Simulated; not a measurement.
# AlLiH2 (singlet): one geometry, many settings at distance Al1–H3 = 1.824 Å

Aim: run AlLiH2 (singlet) at one geometry under a spread of methods and options, and see what each costs and gives.

The runs use an electronic-structure code, Gaussian basis; the settings change from run to run.

52 further runs of the same task are left out: 33 for a known fault of the program, 12 that didn't finish, 7 set aside as unsound or not needed. Runs told in other sessions of the task aren't counted.

**1. The system**

The geometry derives from a PBE0/def2-TZVP stationary point (not a proven minimum). One bond is set to the value named and the two fragments are kept rigid.

4 atoms, charge 0, spin multiplicity 1.

Atoms are counted from 1 here; the program's logs count them from 0.

Bond lengths: Al1–H3 1.824 Å, Al1–H4 1.618 Å. Angles: H3–Al1–H4 107.9°.

**2. CASCI(2,5)/6-31G**

Contents of in.yaml:

```yaml
crystal:
  periodic: [false, false, false]
  atoms:
    - {symbol: Al, position_ang: [0.000000, -0.004673, 0.452825]}
    - {symbol: Li, position_ang: [0.000000, -0.004673, -2.185997]}
    - {symbol: H, position_ang: [0.000000, 1.469798, 1.526562]}
    - {symbol: H, position_ang: [0.000000, -1.312535, 1.405234]}
basis:
  gaussian: {orbitals: 6-31G}
correlation: {active_space: {window: {electrons: 2, orbitals: 5}, fixed_orbitals: true}}
```

Command:

```console
> dft run in.yaml --threads 1 --pin off --events-out ev --progress --plain --max-ram 2393MiB
```

The log of the run:

```text
Functional definition: HF
  name "HF"
  cite "Fock, Z. Phys. 61, 126 (1930) doi:10.1007/BF01340294"
  parent pbe
  exchange = exact_x
  correlation = 0
328 factors; integrals over basis functions are off by at most 1.5e-4 eV
mean field evaluation 1: about -6814.6412 eV, gradient 6.8e0 eV
mean field evaluation 2: about -6814.6485 eV, gradient 6.9e0 eV
mean field evaluation 4: about -6815.0713 eV, gradient 3.9e-1 eV
mean field evaluation 8: about -6815.0733 eV, gradient 4.8e-4 eV
mean field -6815.07326652 eV, -250.4493231220 hartree, gradient 3.3e-6 eV, S^2 0.000000; 0 other end points of the search recorded, 0 dependent functions left out
reference -6815.07326652 eV, -250.4493231220 hartree; 9, 9 occupied and 17, 17 virtual orbitals, 328 factors
state -6815.14573259 eV, -250.4519862010 hartree
Total energy: -6815.14573259 eV, -250.4519862010 hartree
```

Run time: 0.21 s. Hardware: 1 thread of Arm Neoverse N1, shared host.

From the report: 13 determinants; active occupations 1.98, 0.01, 0.00, 0.00, 0.00.

**3. NEVPT2(4,2)/6-31G**

in.yaml: that of step 2 with these lines changed.

```diff
@@ -9,2 +9,3 @@
   gaussian: {orbitals: 6-31G}
-correlation: {active_space: {window: {electrons: 2, orbitals: 5}, fixed_orbitals: true}}
+hamiltonian: {pseudopotentials: {relativity: scalar}}
+correlation: {method: sc_nevpt2, electrons: valence, active_space: {window: {electrons: 4, orbitals: 2}}}
```

Launched as before.

The log of the run:

```text
Functional definition: HF
  name "HF"
  cite "Fock, Z. Phys. 61, 126 (1930) doi:10.1007/BF01340294"
  parent pbe
  exchange = exact_x
  correlation = 0
328 factors; integrals over basis functions are off by at most 1.5e-4 eV
mean field evaluation 1: about -6825.4417 eV, gradient 6.8e0 eV
mean field evaluation 2: about -6825.4490 eV, gradient 6.9e0 eV
mean field evaluation 4: about -6825.8719 eV, gradient 3.9e-1 eV
mean field evaluation 8: about -6825.8740 eV, gradient 4.8e-4 eV
mean field -6825.87395434 eV, -250.8462410785 hartree, gradient 3.3e-6 eV, S^2 0.000000; 0 other end points of the search recorded, 0 dependent functions left out
reference -6825.87395434 eV, -250.8462410785 hartree; 9, 9 occupied and 17, 17 virtual orbitals, 328 factors
state -6825.87395434 eV, -250.8462410785 hartree
state -6825.87395434 eV, -250.8462410785 hartree; corrected -6826.93395439 eV, -250.8851953618 hartree
WARN: 2 active orbitals are nearly empty or full. The corrections depend on them more than the energy does, and are more stable in an active space without them
Total energy: -6826.93395439 eV, -250.8851953618 hartree
Relativity: scalar
```

Run time: 0.48 s. Hardware: 1 thread of Arm Neoverse N1, shared host.

From the report: 1 determinant; active occupations 2.00, 2.00. The report marks this result as in doubt.

**4. CCSD(T) on UHF/6-31G**

in.yaml: that of step 3 with these lines changed.

```diff
@@ -9,3 +9,4 @@
   gaussian: {orbitals: 6-31G}
-hamiltonian: {pseudopotentials: {relativity: scalar}}
-correlation: {method: sc_nevpt2, electrons: valence, active_space: {window: {electrons: 4, orbitals: 2}}}
+magnetization: {spin_polarized: true, initial_magnetization: 0}
+correlation: {method: ccsd_t, electrons: outside_noble_gas}
+scf: {lower_state_search: off}
```

The command is unchanged.

The log of the run (excerpt; [...] marks lines left out):

```text
Functional definition: HF
  name "HF"
  cite "Fock, Z. Phys. 61, 126 (1930) doi:10.1007/BF01340294"
  parent pbe
[...]
328 factors; integrals over basis functions are off by at most 1.5e-4 eV
[...]
mean field -6815.07326652 eV, -250.4493231220 hartree, gradient 1.9e-6 eV, S^2 0.000000; 0 other end points of the search recorded, 0 dependent functions left out
6 core orbitals not correlated: weight in the atoms' cores, before any rotation towards them, 1.000 or more for the frozen orbitals, at most 0.000 for the correlated occupied ones
reference -6815.07326652 eV, -250.4493231220 hartree; 3, 3 occupied and 17, 17 virtual orbitals, 328 factors
second order -1.18627087 eV of doubles, -0.00000000 eV of singles
cycle   1  -1.51564519 eV  change   -3.3e-1 eV  update   6.3e-2
[...]
cycle  11  -1.71953453 eV  change    1.8e-6 eV  update   4.2e-6
perturbative correction -0.02787325 eV, -0.0010243232 hartree
Total energy: -6816.82067430 eV, -250.5135391737 hartree
Checks for a lower state left out: stability, starts, cluster_reference, orbital_swaps, neighbouring_geometries, increment
```

Wall time 0.45 s (1 thread of Arm Neoverse N1, shared host).

From the report: ⟨S²⟩ of the determinant 0.000 (pure singlet: 0.00); correlation -1.7474 eV; T1 0.021; largest double amplitude 0.07.

**5. CASSCF(2,3)/STO-3G**

in.yaml: that of step 4 with these lines changed.

```diff
@@ -8,5 +8,4 @@
 basis:
-  gaussian: {orbitals: 6-31G}
-magnetization: {spin_polarized: true, initial_magnetization: 0}
-correlation: {method: ccsd_t, electrons: outside_noble_gas}
-scf: {lower_state_search: off}
+  gaussian: {orbitals: STO-3G}
+correlation: {active_space: {window: {electrons: 2, orbitals: 3}}}
+accuracy: high
```

The command is unchanged.

The log of the run (excerpt; [...] marks lines left out):

```text
Functional definition: HF
  name "HF"
  cite "Fock, Z. Phys. 61, 126 (1930) doi:10.1007/BF01340294"
  parent pbe
[...]
261 factors; integrals over basis functions are off by at most 1.3e-8 eV
[...]
mean field -6733.45535060 eV, -247.4499200346 hartree, gradient 8.5e-9 eV, S^2 0.000000; 1 other end points of the search recorded, 0 dependent functions left out
reference -6733.45535060 eV, -247.4499200346 hartree; 9, 9 occupied and 7, 7 virtual orbitals, 261 factors
state -6734.11181523 eV, -247.4740446647 hartree
[...]
Total energy: -6734.11181523 eV, -247.4740446647 hartree
```

Run time: 0.45 s. Hardware: 1 thread of Arm Neoverse N1, shared host.

From the report: 9 determinants; active occupations 1.95, 0.05, 0.00.

**6. CCSD(T) on RHF/STO-3G**

in.yaml: that of step 5 with these lines changed.

```diff
@@ -9,3 +9,4 @@
   gaussian: {orbitals: STO-3G}
-correlation: {active_space: {window: {electrons: 2, orbitals: 3}}}
-accuracy: high
+magnetization: {spin_polarized: false}
+correlation: {method: ccsd_t, electrons: all}
+output: {forces: true}
```

Same command.

The log of the run (excerpt; [...] marks lines left out):

```text
Functional definition: HF
  name "HF"
  cite "Fock, Z. Phys. 61, 126 (1930) doi:10.1007/BF01340294"
  parent pbe
[...]
179 factors; integrals over basis functions are off by at most 2.6e-4 eV
[...]
mean field -6733.45532559 eV, -247.4499191156 hartree, gradient 7.1e-7 eV, S^2 0.000000; 1 other end points of the search recorded, 0 dependent functions left out
reference -6733.45532559 eV, -247.4499191156 hartree; 9, 9 occupied and 7, 7 virtual orbitals, 179 factors
second order -1.38969119 eV of doubles, -0.00000000 eV of singles
cycle   1  -1.73735945 eV  change   -3.5e-1 eV  update   7.1e-2
[...]
cycle  13  -2.00098747 eV  change   -2.2e-6 eV  update   1.7e-6
perturbative correction -0.04038803 eV, -0.0014842328 hartree
[...]
Total energy: -6735.49670109 eV, -247.5249382814 hartree
Atom 0 at     0.000000    -0.004673     0.452825 Å, force    -0.000000     1.590253     3.198531 eV/Å
Atom 1 at     0.000000    -0.004673    -2.185997 Å, force     0.000000     0.010347     0.683430 eV/Å
Atom 2 at     0.000000     1.469798     1.526562 Å, force    -0.000000    -2.998953    -2.513236 eV/Å
Atom 3 at     0.000000    -1.312535     1.405234 Å, force    -0.000000     1.398353    -1.368725 eV/Å
Dipole moment:    -0.000000    -0.022581    -0.391569 e Å
```

It took 0.39 s on 1 thread of Arm Neoverse N1, shared host.

From the report: correlation -2.0414 eV; T1 0.019; largest double amplitude 0.09.

**7. BCCD(T)/def2-SVPD**

in.yaml: that of step 6 with these lines changed.

```diff
@@ -8,5 +8,6 @@
 basis:
-  gaussian: {orbitals: STO-3G}
+  gaussian: {orbitals: def2-SVPD}
 magnetization: {spin_polarized: false}
-correlation: {method: ccsd_t, electrons: all}
-output: {forces: true}
+hamiltonian: {xc: {name: B3LYP}}
+correlation: {method: bccd_t, electrons: valence}
+scf: {lower_state_search: full}
```

The command is unchanged.

The log of the run (excerpt; [...] marks lines left out):

```text
Functional definition: B3LYP
  name "B3LYP"
  cite "Stephens, Devlin, Chabalowski & Frisch, J. Phys. Chem. 98, 11623 (1994) doi:10.1021/j100096a001"
  cite "Becke, Phys. Rev. A 38, 3098 (1988) doi:10.1103/PhysRevA.38.3098"
  cite "Lee, Yang & Parr, Phys. Rev. B 37, 785 (1988) doi:10.1103/PhysRevB.37.785"
  cite "Vosko, Wilk & Nusair, Can. J. Phys. 58, 1200 (1980) doi:10.1139/p80-159"
[...]
537 factors; integrals over basis functions are off by at most 1.1e-3 eV
[...]
mean field -6831.34662796 eV, -251.0473581246 hartree, gradient 1.6e-6 eV, S^2 0.000000; 0 other end points of the search recorded, 0 dependent functions left out
5 core orbitals not correlated: weight in the atoms' cores, before any rotation towards them, 1.000 or more for the frozen orbitals, at most 0.000 for the correlated occupied ones
reference -6813.53818777 eV, -250.3929100184 hartree; 4, 4 occupied and 43, 43 virtual orbitals, 537 factors
second order -2.32397348 eV of doubles, -0.11196409 eV of singles
cycle   1  -2.88406181 eV  change   -4.5e-1 eV  update   6.3e-2
[...]
cycle  11  -3.08522443 eV  change    3.9e-6 eV  update   5.7e-6
perturbative correction -0.06396687 eV, -0.0023507390 hartree
Total energy: -6816.68737906 eV, -250.5086406638 hartree
```

Run time: 2.6 s. Hardware: 1 thread of Arm Neoverse N1, shared host.

From the report: correlation -3.1492 eV; largest double amplitude 0.06.

**8. HF/6-31G**

in.yaml: that of step 7 with these lines changed.

```diff
@@ -8,6 +8,6 @@
 basis:
-  gaussian: {orbitals: def2-SVPD}
+  gaussian: {orbitals: 6-31G}
 magnetization: {spin_polarized: false}
-hamiltonian: {xc: {name: B3LYP}}
-correlation: {method: bccd_t, electrons: valence}
-scf: {lower_state_search: full}
+hamiltonian: {xc: hf}
+scf: {lower_state_search: off}
+output: {forces: true, orbitals: {seedname: orbitals}}
```

Same command.

The log of the run (excerpt; [...] marks lines left out):

```text
Functional definition: HF
  name "HF"
  cite "Fock, Z. Phys. 61, 126 (1930) doi:10.1007/BF01340294"
  parent pbe
[...]
328 factors; integrals over basis functions are off by at most 1.5e-4 eV
[...]
mean field -6815.07326652 eV, -250.4493231220 hartree, gradient 3.3e-6 eV, S^2 0.000000; 0 other end points of the search recorded, 0 dependent functions left out
[...]
reference -6815.07326652 eV, -250.4493231220 hartree; 9, 9 occupied and 17, 17 virtual orbitals, 328 factors
Total energy: -6815.07326652 eV, -250.4493231220 hartree
Atom 0 at     0.000000    -0.004673     0.452825 Å, force    -0.000000     1.334516     0.824757 eV/Å
Atom 1 at     0.000000    -0.004673    -2.185997 Å, force    -0.000000     0.029382    -0.150515 eV/Å
Atom 2 at     0.000000     1.469798     1.526562 Å, force     0.000000    -1.245496    -0.865983 eV/Å
Atom 3 at     0.000000    -1.312535     1.405234 Å, force    -0.000000    -0.118403     0.191741 eV/Å
Dipole moment:    -0.000000    -0.109418    -1.559675 e Å
Checks for a lower state left out: stability, starts, cluster_reference, orbital_swaps, neighbouring_geometries, increment
```

Wall time 0.33 s (1 thread of Arm Neoverse N1, shared host).

**9. MRCISD+Q(2,2)/6-31G**

in.yaml: that of step 8 with these lines changed.

```diff
@@ -9,5 +9,3 @@
   gaussian: {orbitals: 6-31G}
-magnetization: {spin_polarized: false}
-hamiltonian: {xc: hf}
-scf: {lower_state_search: off}
-output: {forces: true, orbitals: {seedname: orbitals}}
+correlation: {method: fic_mrcisd_q, electrons: valence, active_space: {window: {electrons: 2, orbitals: 2}}}
+accuracy: high
```

The command is unchanged.

The log of the run (excerpt; [...] marks lines left out):

```text
Functional definition: HF
  name "HF"
  cite "Fock, Z. Phys. 61, 126 (1930) doi:10.1007/BF01340294"
  parent pbe
[...]
587 factors; integrals over basis functions are off by at most 3.1e-9 eV
[...]
mean field -6815.07331644 eV, -250.4493249565 hartree, gradient 4.5e-8 eV, S^2 0.000000; 0 other end points of the search recorded, 0 dependent functions left out
reference -6815.07331644 eV, -250.4493249565 hartree; 9, 9 occupied and 17, 17 virtual orbitals, 587 factors
state -6815.53550967 eV, -250.4663102444 hartree
contracted CI cycle   1: correlation 0.00000000 eV, 0.0000000000 hartree, residual 6.25e0 eV
contracted CI cycle   2: correlation -1.17171419 eV, -0.0430597024 hartree, residual 1.36e0 eV
contracted CI cycle   3: correlation -1.23534359 eV, -0.0453980396 hartree, residual 5.56e-1 eV
contracted CI cycle   4: correlation -1.24468142 eV, -0.0457411984 hartree, residual 2.32e-1 eV
[...]
contracted CI cycle   9: correlation -1.47980321 eV, -0.0543817648 hartree, residual 3.29e-3 eV
contracted CI cycle  10: correlation -1.47980357 eV, -0.0543817783 hartree, residual 1.13e-3 eV
contracted CI cycle  11: correlation -1.47980362 eV, -0.0543817799 hartree, residual 3.48e-4 eV
contracted CI cycle  12: correlation -1.47980362 eV, -0.0543817801 hartree, residual 1.47e-4 eV
contracted CI cycle  13: correlation -1.47980362 eV, -0.0543817801 hartree, residual 5.45e-5 eV
contracted CI cycle  14: correlation -1.47980362 eV, -0.0543817801 hartree, residual 2.38e-5 eV
contracted CI cycle  15: correlation -1.47980362 eV, -0.0543817801 hartree, residual 9.53e-6 eV
contracted CI cycle  16: correlation -1.47980362 eV, -0.0543817801 hartree, residual 3.75e-6 eV
state -6815.27519579 eV, -250.4567438860 hartree; corrected -6816.84654015 eV, -250.5144897258 hartree
state -6815.53550967 eV, -250.4663102444 hartree; corrected -6816.85476596 eV, -250.5147920189 hartree
Total energy: -6816.85476596 eV, -250.5147920189 hartree
```

Wall time 1.3 s (1 thread of Arm Neoverse N1, shared host).

From the report: 4 determinants; active occupations 1.96, 0.04.

**10. BCCD(T) on UHF/def2-mTZVP**

in.yaml: that of step 9 with these lines changed.

```diff
@@ -8,4 +8,5 @@
 basis:
-  gaussian: {orbitals: 6-31G}
-correlation: {method: fic_mrcisd_q, electrons: valence, active_space: {window: {electrons: 2, orbitals: 2}}}
+  gaussian: {orbitals: def2-mTZVP}
+magnetization: {spin_polarized: true, initial_magnetization: 0}
+correlation: {method: bccd_t, electrons: all, diis_vectors: 4}
 accuracy: high
```

The command is unchanged.

The log of the run (excerpt; [...] marks lines left out):

```text
Functional definition: HF
  name "HF"
  cite "Fock, Z. Phys. 61, 126 (1930) doi:10.1007/BF01340294"
  parent pbe
[...]
672 factors; integrals over basis functions are off by at most 3.7e-9 eV
[...]
mean field -6815.98229290 eV, -250.4827292252 hartree, gradient 6.7e-9 eV, S^2 0.000000; 6 other end points of the search recorded, 0 dependent functions left out
determinant -6815.98229290 eV, -250.4827292252 hartree, with singles and doubles -6820.44770011 eV, -250.6468299136 hartree
determinant -6813.91377175 eV, -250.4067124752 hartree, with singles and doubles -6818.37785056 eV, -250.5707643455 hartree
determinant -6813.70075390 eV, -250.3988842136 hartree, with singles and doubles -6817.96805973 eV, -250.5557048104 hartree
reference -6815.98229290 eV, -250.4827292252 hartree; 9, 9 occupied and 27, 27 virtual orbitals, 672 factors
second order -3.81599537 eV of doubles, -0.00000000 eV of singles
cycle   1  -4.46284490 eV  change    2.6e-3 eV  update   3.2e-3
[...]
cycle  22  -4.46092730 eV  change  -7.3e-10 eV  update  7.1e-10
perturbative correction -0.08244615 eV, -0.0030298402 hartree
Total energy: -6820.52566635 eV, -250.6496951200 hartree
```

It took 7.5 s on 1 thread of Arm Neoverse N1, shared host.

From the report: ⟨S²⟩ of the determinant 0.000 (pure singlet: 0.00); correlation -4.5434 eV; largest double amplitude 0.08.

**11. The runs in one table**

Where basis and cores are those of an earlier FCI/6-31G run (-6816.8352 eV), and the records show the same count of frozen orbitals and kind of state, the miss against it is given; a blank cell means that this couldn't be shown. † marks a result that the program doubts.

```csv
level,correlated,functions,energy (eV),from FCI (meV),time
"CASCI(2,5)/6-31G",,26,-6815.1457,1689.4,0.21 s
"NEVPT2(4,2)/6-31G (relativity set) †",valence,26,-6826.9340,,0.48 s
CCSD(T) on UHF/6-31G,outside noble gas,26,-6816.8207,14.5,0.45 s
"CASSCF(2,3)/STO-3G",,16,-6734.1118,,0.45 s
CCSD(T) on RHF/STO-3G,all,16,-6735.4967,,0.39 s
BCCD(T)/def2-SVPD (on B3LYP orbitals),valence,52,-6816.6874,,2.6 s
HF/6-31G,,26,-6815.0733,1761.9,0.33 s
"MRCISD+Q(2,2)/6-31G",valence,26,-6816.8548,,1.3 s
BCCD(T) on UHF/def2-mTZVP,all,36,-6820.5257,,7.5 s
```

**12. Outcome**

| quantity | value |
| --- | --- |
| runs | 9 |
| quickest | CASCI(2,5)/6-31G, 0.21 s |
| slowest | BCCD(T) on UHF/def2-mTZVP, 7.5 s |

Total energies in different bases, with other cores or another treatment of relativity can't be set against each other. BCCD(T) on UHF/def2-mTZVP took 36 times as long as CASCI(2,5)/6-31G; the jobs differ in more than the method. Hartree-Fock, CASSCF and CASCI lack dynamic correlation by design.
